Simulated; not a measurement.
# C₇H₈: one molecule under many settings, part 2 of 2

Gaussian basis; the settings change from run to run. Earlier steps stand in the parts before.

**7. rPW86-PBE/pcseg-2**

Options: charge +1, multiplicity 2, D4 dispersion, relativity set to scalar, high accuracy.

in.yaml

```yaml
crystal:
  periodic: [false, false, false]
  atoms:
    - {symbol: C, position_ang: [-0.835197, -0.078972, 1.392545]}
    - {symbol: C, position_ang: [0.472553, -0.428561, 1.495373]}
    - {symbol: C, position_ang: [1.333742, -0.768469, 0.397361]}
    - {symbol: C, position_ang: [1.245584, -0.250035, -0.838597]}
    - {symbol: C, position_ang: [0.327974, 0.892107, -1.137989]}
    - {symbol: C, position_ang: [-1.067834, 0.368684, -1.020454]}
    - {symbol: C, position_ang: [-1.580755, 0.010867, 0.168265]}
    - {symbol: H, position_ang: [-1.400966, 0.003716, 2.316422]}
    - {symbol: H, position_ang: [0.863107, -0.601104, 2.494463]}
    - {symbol: H, position_ang: [2.094284, -1.520155, 0.591487]}
    - {symbol: H, position_ang: [1.859865, -0.655013, -1.636927]}
    - {symbol: H, position_ang: [0.516286, 1.304881, -2.128944]}
    - {symbol: H, position_ang: [0.482423, 1.687257, -0.397904]}
    - {symbol: H, position_ang: [-1.678178, 0.291339, -1.914985]}
    - {symbol: H, position_ang: [-2.632888, -0.256532, 0.219875]}
basis:
  gaussian: {orbitals: pcseg-2}
total_charge: 1
magnetization: {spin_polarized: true, initial_magnetization: 1}
hamiltonian: {xc: {name: rPW86-PBE}, dispersion: d4, pseudopotentials: {relativity: scalar}}
accuracy: high
```

Started as:

```
> dft run in.yaml --threads 2 --pin off --events-out ev --progress --plain --max-ram 32768MiB --backend cuda --devices 0, --max-vram 18GiB
```

The log of the run:

```text
Functional definition: rPW86-PBE
  name "rPW86-PBE"
  cite "Murray, Lee & Langreth, J. Chem. Theory Comput. 5, 2754 (2009) doi:10.1021/ct900365q"
  cite "Perdew, Burke & Ernzerhof, Phys. Rev. Lett. 77, 3865 (1996) doi:10.1103/PhysRevLett.77.3865"
  parent pbe
  exchange = rpw86_x
  correlation = pbe_c
6042 factors; integrals over basis functions are off by at most 3.0e-8 eV
mean field evaluation 1: about -7379.0768 eV, gradient 6.9e1 eV
mean field evaluation 2: about -7348.3193 eV, gradient 1.0e2 eV
mean field evaluation 4: about -7401.2028 eV, gradient 1.6e1 eV
mean field evaluation 8: about -7402.6991 eV, gradient 5.0e-1 eV
mean field evaluation 16: about -7402.7005 eV, gradient 6.3e-4 eV
mean field evaluation 32: about -7401.8731 eV, gradient 3.0e-1 eV
mean field -7402.70045313 eV, -272.0442239220 hartree, gradient 6.9e-8 eV, S^2 0.757906; 1 other end points of the search recorded, 0 dependent functions left out
reference -7402.70047032 eV, -272.0442245538 hartree; 25, 24 occupied and 297, 298 virtual orbitals, 6042 factors
Total energy: -7403.10705371 eV, -272.0591662178 hartree
Relativity: scalar
```

Run time: 18 s. Hardware: 1 × H100 (card shared with other runs) with 2 threads of AMD EPYC 7R13, shared host; peak host memory 1.7 GiB.

⟨S²⟩ 0.758.

**8. r2SCAN50/aug-pcseg-2**

Set apart from the defaults: multiplicity 3, restricted open-shell orbitals, a grid of angular degree 47, D3(BJ) dispersion, high accuracy.

Changes to in.yaml since step 7:

```diff
@@ -19,6 +19,6 @@
 basis:
-  gaussian: {orbitals: pcseg-2}
-total_charge: 1
-magnetization: {spin_polarized: true, initial_magnetization: 1}
-hamiltonian: {xc: {name: rPW86-PBE}, dispersion: d4, pseudopotentials: {relativity: scalar}}
+  gaussian: {orbitals: aug-pcseg-2, final_grid: {core_spheres: 20, valence_spheres: 16, degree: 47}}
+magnetization: {spin_polarized: false, initial_magnetization: 2}
+hamiltonian: {xc: {name: r2SCAN50}, dispersion: d3bj}
 accuracy: high
+output: {forces: true}
```

The command is unchanged.

The log of the run (excerpt; [...] marks lines left out):

```text
Warning: the engine holds no damping parameters fitted to this dispersion correction and functional, so the run takes those fitted to r2scan50 beside the three-body term, which d3bj leaves out (hamiltonian.dispersion, under Limitations)
Functional definition: r2SCAN50
  name "r2SCAN50"
  cite "Bursch, Neugebauer, Ehlert & Grimme, J. Chem. Phys. 156, 134105 (2022) doi:10.1063/5.0086040"
  cite "Furness, Kaplan, Ning, Perdew & Sun, J. Phys. Chem. Lett. 11, 8208 (2020) doi:10.1021/acs.jpclett.0c02405"
  cite "Furness, Kaplan, Ning, Perdew & Sun, J. Phys. Chem. Lett. 11, 9248 (2020) doi:10.1021/acs.jpclett.0c03077"
  parent r2scan
[...]
7316 factors; integrals over basis functions are off by at most 3.2e-9 eV
[...]
mean field -7381.39388122 eV, -271.2612218462 hartree, gradient 3.4e-8 eV, S^2 2.000000; 4 other end points of the search recorded, 3 dependent functions left out
[...]
reference -7381.39388723 eV, -271.2612220670 hartree; 26, 24 occupied and 477, 479 virtual orbitals, 7316 factors
[...]
Atom 4 at     0.327974     0.892107    -1.137989 Å, force    -0.502413    -0.852062    -0.408032 eV/Å
Atom 5 at    -1.067834     0.368684    -1.020454 Å, force     0.748024     1.333906    -3.524718 eV/Å
Atom 6 at    -1.580755     0.010867     0.168265 Å, force     0.059726    -1.104957     6.029262 eV/Å
Atom 7 at    -1.400966     0.003716     2.316422 Å, force     0.026499    -0.474288    -0.429896 eV/Å
Atom 8 at     0.863107    -0.601104     2.494463 Å, force    -0.138821    -0.101712    -0.426024 eV/Å
Atom 9 at     2.094284    -1.520155     0.591487 Å, force    -0.150862     0.344558    -0.007586 eV/Å
Atom 10 at     1.859865    -0.655013    -1.636927 Å, force    -0.055432     0.334761     0.359186 eV/Å
Atom 11 at     0.516286     1.304881    -2.128944 Å, force    -0.078661    -0.168263     0.329914 eV/Å
Atom 12 at     0.482423     1.687257    -0.397904 Å, force    -0.070351    -0.332938    -0.263407 eV/Å
Atom 13 at    -1.678178     0.291339    -1.914985 Å, force     0.240129     0.153299     0.351035 eV/Å
Atom 14 at    -2.632888    -0.256532     0.219875 Å, force     0.213312     0.656567     0.190157 eV/Å
Dipole moment:    -0.022999     0.012068    -0.103314 e Å
```

Wall time 45 s (1 × H100 (card shared with other runs) with 2 threads of AMD EPYC 7R13, shared host); peak host memory 1.9 GiB.

Largest force 6.944 eV/Å, dipole 0.51 D.

**9. wB97M-V/cc-pVDZ**

Options: charge +1, multiplicity 2.

Changes to in.yaml since step 8:

```diff
@@ -19,6 +19,5 @@
 basis:
-  gaussian: {orbitals: aug-pcseg-2, final_grid: {core_spheres: 20, valence_spheres: 16, degree: 47}}
-magnetization: {spin_polarized: false, initial_magnetization: 2}
-hamiltonian: {xc: {name: r2SCAN50}, dispersion: d3bj}
-accuracy: high
-output: {forces: true}
+  gaussian: {orbitals: cc-pVDZ}
+total_charge: 1
+magnetization: {spin_polarized: true, initial_magnetization: 1}
+hamiltonian: {xc: {name: wB97M-V}}
```

Started as:

```
> dft run in.yaml --threads 2 --pin off --events-out ev --progress --plain --max-ram 32768MiB --backend cpu
```

The log of the run (excerpt; [...] marks lines left out):

```text
Functional definition: wB97M-V
  name "wB97M-V"
  cite "Mardirossian & Head-Gordon, J. Chem. Phys. 144, 214110 (2016) doi:10.1063/1.4952647"
  cite "Becke, J. Chem. Phys. 107, 8554 (1997) doi:10.1063/1.475007"
  cite "Vydrov & Van Voorhis, J. Chem. Phys. 133, 244103 (2010) doi:10.1063/1.3521275"
  # Of w^i u^j: cxij and so on, Table III.
[...]
  gx(w, u) = 1 - cx + cx01*u + cx10*w
  gss(w, u) = css00 + css04*u^4 + css10*w + css20*w^2 + css43*w^4*u^3
  gos(w, u) = cos00 + cos10*w + (cos20 + cos21*u)*w^2 + (cos60 + cos61*u)*w^6
[...]
      + integral(e_c_pw_mod_opposite_spin*gos(b97_w_opposite, b97_u_opposite)) + vv10(b, c)
1724 factors; their error is unknown
433 factors; integrals over basis functions are off by at most 5.3e-6 eV
[...]
mean field -7376.73917927 eV, -271.0901647049 hartree, gradient 2.6e-5 eV, S^2 0.779044; 2 other end points of the search recorded, 0 dependent functions left out
reference -7376.73922266 eV, -271.0901662992 hartree; 25, 24 occupied and 113, 114 virtual orbitals, 1724 factors
Total energy: -7376.73922266 eV, -271.0901662992 hartree
```

It took 28 s on 2 threads of AMD EPYC 7R13, shared host; peak memory 0.85 GiB.

⟨S²⟩ 0.779.

**10. wB97M-V/cc-pVTZ-DK**

Options: a grid of angular degree 47, the search for lower states set to off.

Changes to in.yaml since step 9:

```diff
@@ -19,5 +19,5 @@
 basis:
-  gaussian: {orbitals: cc-pVDZ}
-total_charge: 1
-magnetization: {spin_polarized: true, initial_magnetization: 1}
+  gaussian: {orbitals: cc-pVTZ-DK, final_grid: {core_spheres: 20, valence_spheres: 16, degree: 47}}
 hamiltonian: {xc: {name: wB97M-V}}
+scf: {lower_state_search: off}
+output: {forces: true}
```

Started as:

```
> dft run in.yaml --threads 2 --pin off --events-out ev --progress --plain --max-ram 32768MiB --backend cuda --devices 0, --max-vram 18GiB
```

The log of the run (excerpt; [...] marks lines left out):

```text
Functional definition: wB97M-V
  name "wB97M-V"
  cite "Mardirossian & Head-Gordon, J. Chem. Phys. 144, 214110 (2016) doi:10.1063/1.4952647"
  cite "Becke, J. Chem. Phys. 107, 8554 (1997) doi:10.1063/1.475007"
  cite "Vydrov & Van Voorhis, J. Chem. Phys. 133, 244103 (2010) doi:10.1063/1.3521275"
  # Of w^i u^j: cxij and so on, Table III.
[...]
  gx(w, u) = 1 - cx + cx01*u + cx10*w
  gss(w, u) = css00 + css04*u^4 + css10*w + css20*w^2 + css43*w^4*u^3
  gos(w, u) = cos00 + cos10*w + (cos20 + cos21*u)*w^2 + (cos60 + cos61*u)*w^6
[...]
      + integral(e_c_pw_mod_opposite_spin*gos(b97_w_opposite, b97_u_opposite)) + vv10(b, c)
[...]
1635 factors; their error is unknown
440 factors; integrals over basis functions are off by at most 7.7e-6 eV
[...]
Atom 7 at    -1.400966     0.003716     2.316422 Å, force     0.059903     0.010046    -0.078556 eV/Å
Atom 8 at     0.863107    -0.601104     2.494463 Å, force    -0.035022     0.034047    -0.086353 eV/Å
Atom 9 at     2.094284    -1.520155     0.591487 Å, force    -0.086026     0.051892    -0.025972 eV/Å
Atom 10 at     1.859865    -0.655013    -1.636927 Å, force    -0.035397     0.041955     0.084573 eV/Å
Atom 11 at     0.516286     1.304881    -2.128944 Å, force    -0.014782    -0.029994     0.085523 eV/Å
Atom 12 at     0.482423     1.687257    -0.397904 Å, force    -0.011692    -0.060660    -0.054552 eV/Å
Atom 13 at    -1.678178     0.291339    -1.914985 Å, force     0.039066     0.021696     0.090493 eV/Å
Atom 14 at    -2.632888    -0.256532     0.219875 Å, force     0.102937     0.002577    -0.011060 eV/Å
Dipole moment:     0.003870    -0.005625    -0.067954 e Å
Checks for a lower state left out: stability, starts, cluster_reference, orbital_swaps, neighbouring_geometries, increment
```

It took 6 s on 1 × H100 (card shared with other runs) with 2 threads of AMD EPYC 7R13, shared host; peak host memory 0.92 GiB.

Largest force 0.480 eV/Å, dipole 0.33 D.

**11. All runs side by side**

```csv
level,charge,multiplicity,geometry,functions,energy (eV),time
SVWN5/def2-TZVP,0,1,shaken,265,-7299.012,2.5 s
BHLYP/def2-SVPD,0,1,relaxed,204,-7381.428,21 s
PBEsol/6-31G,0,1,relaxed,79,-7344.636,2 s
B2GP-PLYP/ANO-RCC-VTZP,-1,2,relaxed,322,-7384.731,38 s
r2SCAN50/def2-SVPD,1,2,shaken,204,-7364.846,27 s
rPW86-PBE/pcseg-2,1,2,relaxed,322,-7403.107,18 s
r2SCAN50/aug-pcseg-2,0,3,relaxed,506,-7381.540,45 s
wB97M-V/cc-pVDZ,1,2,relaxed,138,-7376.739,28 s
wB97M-V/cc-pVTZ-DK,0,1,relaxed,322,-7389.974,6 s
```

**12. Results**

What follows sums up all 2 parts.

| quantity | value |
| --- | --- |
| runs | 9 |
| quickest | PBEsol/6-31G, 2 s |
| slowest | r2SCAN50/aug-pcseg-2, 45 s |
| spread of total energies, same state and geometry | 45.3 eV |
| dipole, same state and geometry | 0.32 to 0.33 D |

r2SCAN50/aug-pcseg-2 took 22 times as long as PBEsol/6-31G. The jobs differ in tasks and options as well as level. The totals spread over 45 eV; they can't be compared across methods or bases. At the PBE0-D4/def2-TZVP geometry and in the same state, runs without warnings or point charges leave forces up to 0.73 eV/Å (PBEsol/6-31G).
